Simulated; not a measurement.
EuS (rock salt, space group No. 225), PBEsol (plane waves, PAW), all energies at zero smearing, with the estimated change up to a 700 eV cutoff added, with one set of potentials and settings (totals compare only within such a set). Cell of 2 atoms (1 Eu, 1 S): -9553.844 eV.

| element | reference phase | E (eV/atom) |
|---|---|---|
| Eu | P6_3/mmc, 2 atoms in the cell, spin-polarised | -8664.4354 |
| S | Fddd, 32 atoms in the cell | -884.8920 |

Formation energy per atom, worked out: (-9553.844 − 1×(-8664.4354) − 1×(-884.8920))/2 = -2.258 eV/atom (-218 kJ per mol of atoms), at 0 K, without zero-point energy or fitted corrections.

Measured, for comparison: ΔH_f (eV/atom) -2.34 [room temperature; 298 K; as given in Amanda Wang, Ryan Kingsbury, Matthew McDermott et al., Scientific Reports (2021), doi:10.1038/s41598-021-94550-5] against -2.26. The calculation is for a static lattice.

Space group Fm-3m (rock salt). The PBEsol relaxation kept the symmetry of its start. The final state is ferromagnetic, chosen from 3 collinear starts compared on coarse meshes (ties went to the first, and starts can fall back to one state), not a proven ground state. Caveat: open 4f shells can settle in a state that is not the lowest. No Hubbard U is applied, and EuS comes out as a metal here, though the real compound is a semiconductor; the formation energy rests on that metallic state. The references are the lowest solids computed at this level, not always the standard phases. Scalar-relativistic: spin–orbit coupling is off unless named, which matters more the heavier the elements.

Potentials: the later of the program's two PAW sets.
